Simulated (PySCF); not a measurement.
**CS (carbon monosulfide): M06-2X/cc-pVTZ**

What is the vertical singlet–triplet gap of CS (carbon monosulfide) at M06-2X/cc-pVTZ? Input form: a Python script.

The results are computed with PySCF 2.14.0.

5 further runs of the same task are left out: 5 set aside as unsound or not needed.

**What was measured.**

NIST CCCBDB quotes, for the gas: dipole moment 1.98 D.

The runs below are set against these values where they give the same quantity.

## Step 1: Starting point

CS: 2 atoms, total charge 0, spin state singlet. SMILES: `[C-]#[S+]`. Geometry: the measured bond length.

Bond lengths: C1–S2 1.535 Å.

## Step 2: A single-point energy at M06-2X/cc-pVTZ

The input, calc.py:

```python
from pyscf import gto, dft

mol = gto.Mole()
mol.atom = '''
C      0.000000     0.000000     0.000000
S      0.000000     0.000000     2.900618
'''
mol.unit = 'bohr'
mol.max_memory = 1860
mol.verbose = 4
mol.basis = 'cc-pvtz'
mol.build()

mf = dft.RKS(mol)
mf.xc = 'm06-2x'
mf.conv_tol = 1e-10
mf.grids.level = 5
mf.kernel()
if not mf.converged:
    mf = mf.newton().run(mf.mo_coeff, mf.mo_occ)

e_tot = mf.e_tot
print('E(%s) = %.9f' % ('M06-2X', e_tot))
```

Started as:

```sh
OMP_NUM_THREADS=1 python calc.py
```

The log of the run:

```text
PySCF version 2.14.0

[INPUT] num. atoms = 2
[INPUT] num. electrons = 22
[INPUT] charge = 0
[INPUT] spin (= nelec alpha-beta = 2S) = 0
[INPUT] symmetry False subgroup None
[INPUT] Mole.unit = bohr
[INPUT] Symbol           X                Y                Z      unit          X                Y                Z       unit  Magmom
[INPUT]  1 C      0.000000000000   0.000000000000   0.000000000000 AA    0.000000000000   0.000000000000   0.000000000000 Bohr   0.0
[INPUT]  2 S      0.000000000000   0.000000000000   1.534940943184 AA    0.000000000000   0.000000000000   2.900618000000 Bohr   0.0

nuclear repulsion = 33.0963953198939
number of shells = 18
number of NR pGTOs = 101
number of NR cGTOs = 64
basis = cc-pvtz
ecp = {}

******** <class 'pyscf.dft.rks.RKS'> ********
method = RKS
initial guess = minao
damping factor = 0
level_shift factor = 0
DIIS = <class 'pyscf.scf.diis.CDIIS'>
diis_start_cycle = 1
diis_space = 8
diis_damp = 0
SCF conv_tol = 1e-10
SCF conv_tol_grad = None
SCF max_cycles = 50
direct_scf = True
direct_scf_tol = 1e-13
XC library pyscf.dft.libxc version 7.0.0
    S. Lehtola, C. Steigemann, M. J.T. Oliveira, and M. A.L. Marques.,  SoftwareX 7, 1–5 (2018)
XC functionals = m06-2x
    Y. Zhao and D. G. Truhlar.,  Theor. Chem. Acc. 120, 215 (2008)
    Y. Zhao and D. G. Truhlar.,  Theor. Chem. Acc. 120, 215 (2008)
radial grids:
    Treutler-Ahlrichs [JCP 102, 346 (1995); DOI:10.1063/1.469408] (M4) radial grids

becke partition: Becke, JCP 88, 2547 (1988); DOI:10.1063/1.454033
pruning grids: <function nwchem_prune>
grids dens level: 5
symmetrized grids: False
atomic radii adjust function: <function treutler_atomic_radii_adjust>
small_rho_cutoff = 0
Set gradient conv threshold to 1e-05
Initial guess from minao.
tot grids = 86032
init E= -436.301038716294
  HOMO = -0.300862876665652  LUMO = -0.0860143440877187  gap/eV = 5.84633
cycle= 1 E= -436.202005282633  delta_E= 0.099  |g|= 0.174  |ddm|= 1.36
  HOMO = -0.401011766015495  LUMO = -0.0641824789144167  gap/eV = 9.16559
cycle= 2 E= -436.190295648486  delta_E= 0.0117  |g|= 0.271  |ddm|= 0.253
  HOMO = -0.371393344961742  LUMO = -0.046317786067616  gap/eV = 8.84576
cycle= 3 E= -436.20986252998  delta_E= -0.0196  |g|= 0.0338  |ddm|= 0.175
  HOMO = -0.372457455506321  LUMO = -0.0434515485705829  gap/eV = 8.95271
cycle= 4 E= -436.210194973789  delta_E= -0.000332  |g|= 0.00484  |ddm|= 0.031
  HOMO = -0.373424544557475  LUMO = -0.0442687224952266  gap/eV = 8.95679
cycle= 5 E= -436.210202223217  delta_E= -7.25e-06  |g|= 0.000931  |ddm|= 0.00562
  HOMO = -0.373207795441326  LUMO = -0.0440957092222418  gap/eV = 8.95560
cycle= 6 E= -436.210202555135  delta_E= -3.32e-07  |g|= 0.000268  |ddm|= 0.00135
  HOMO = -0.373233144035476  LUMO = -0.0441235166059055  gap/eV = 8.95553
cycle= 7 E= -436.210202581157  delta_E= -2.6e-08  |g|= 6.1e-05  |ddm|= 0.000287
  HOMO = -0.373242764017598  LUMO = -0.044126783111421  gap/eV = 8.95570
cycle= 8 E= -436.210202582665  delta_E= -1.51e-09  |g|= 6.98e-06  |ddm|= 8.49e-05
  HOMO = -0.373243062590753  LUMO = -0.0441267280691136  gap/eV = 8.95571
cycle= 9 E= -436.210202582697  delta_E= -3.17e-11  |g|= 1.91e-06  |ddm|= 1.11e-05
  HOMO = -0.373243365097301  LUMO = -0.0441267929418244  gap/eV = 8.95572
Extra cycle  E= -436.210202582696  delta_E= 1.25e-12  |g|= 2.95e-06  |ddm|= 3.63e-06
converged SCF energy = -436.210202582696
E(M06-2X) = -436.210202583
```

Wall time 7.2 s (1 thread of Arm Neoverse V1, shared host); peak memory 0.33 GiB.

## Step 3: The triplet at the same level

The input, run.py:

```python
from pyscf import gto, dft

mol = gto.Mole()
mol.atom = '''
C      0.000000     0.000000     0.000000
S      0.000000     0.000000     2.900618
'''
mol.basis = 'cc-pvtz'
mol.verbose = 4
mol.spin = 2
mol.unit = 'bohr'
mol.max_memory = 1860
mol.build()

mf = dft.UKS(mol)
mf.xc = 'm06-2x'
mf.conv_tol = 1e-10
mf.grids.level = 5
mf.kernel()
if not mf.converged:
    mf = mf.newton().run(mf.mo_coeff, mf.mo_occ)

etot = mf.e_tot
print('Final energy', etot)
```

Started as:

```sh
OMP_NUM_THREADS=1 python run.py
```

The log of the run:

```text
PySCF version 2.14.0

[INPUT] num. atoms = 2
[INPUT] num. electrons = 22
[INPUT] charge = 0
[INPUT] spin (= nelec alpha-beta = 2S) = 2
[INPUT] symmetry False subgroup None
[INPUT] Mole.unit = bohr
[INPUT] Symbol           X                Y                Z      unit          X                Y                Z       unit  Magmom
[INPUT]  1 C      0.000000000000   0.000000000000   0.000000000000 AA    0.000000000000   0.000000000000   0.000000000000 Bohr   0.0
[INPUT]  2 S      0.000000000000   0.000000000000   1.534940943184 AA    0.000000000000   0.000000000000   2.900618000000 Bohr   0.0

nuclear repulsion = 33.0963953198939
number of shells = 18
number of NR pGTOs = 101
number of NR cGTOs = 64
basis = cc-pvtz
ecp = {}

[... 33 lines left out ...]
[... the frontier-level lines of each cycle are left out ...]
[... 3 lines left out ...]
[... 58 lines left out ...]
converged SCF energy = -436.087795314927  <S^2> = 2.0380644  2S+1 = 3.0252699
Final energy -436.08779531492667
```

It took 24 s on 1 thread of Arm Neoverse V1, shared host; peak memory 0.34 GiB.

## Step 4: Summary of results

Level: M06-2X/cc-pVTZ.

| quantity | value |
| --- | --- |
| singlet: total energy | -436.21020 Eh |
| singlet: dipole moment | 1.86 D |
| singlet: HOMO energy | -10.16 eV |
| singlet: LUMO energy | -1.20 eV |
| singlet: HOMO–LUMO gap | 8.96 eV |
| triplet: total energy | -436.08780 Eh |
| triplet: dipole moment | 0.11 D |
| triplet: HOMO energy (highest over α and β) | -6.38 eV |
| triplet: LUMO energy (lowest over α and β) | -4.22 eV |
| triplet: ⟨S²⟩ | 2.038 |
| vertical energy of the triplet above the singlet | 3.331 eV |

At this shape the triplet lies 3.33 eV (77 kcal/mol) above the singlet. At M06-2X/cc-pVTZ: Experiment gives 1.98 D for the dipole moment (NIST CCCBDB), so the computed value is 0.12 D (6 %) too low.
